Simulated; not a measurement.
YN (rock salt, Fm-3m), r²SCAN in a plane-wave PAW code, all energies at zero smearing, with the estimated change up to a 700 eV cutoff added, with one set of potentials and settings (totals compare only within such a set). Cell of 2 atoms (1 Y, 1 N): -4248.481 eV.

```tsv
element	reference phase	E (eV/atom)
Y	P6_3/mmc, 2 atoms in the cell	-3859.7073
N	Pa-3, 8 atoms in the cell	-384.8315
```

Formation energy per atom, worked out: (-4248.481 − 1×(-3859.7073) − 1×(-384.8315))/2 = -1.971 eV/atom (-190 kJ per mol of atoms), at 0 K, without zero-point energy or fitted corrections.

Measured, for comparison: ΔH_f (eV/atom) -1.55 [room temperature; 298 K; as given in Rico Friedrich, Stefano Curtarolo, The Journal of Chemical Physics (2024), arXiv:2310.18187] against -1.97. The calculation is for a static lattice.

The r²SCAN relaxation kept the symmetry of its start. No spin polarisation was allowed. The volume moved by -25 % from the start of the relaxation. The references are the lowest solids computed at this level, not always the standard phases (solids in place of the gases).

Potentials: the later of the program's two PAW sets.
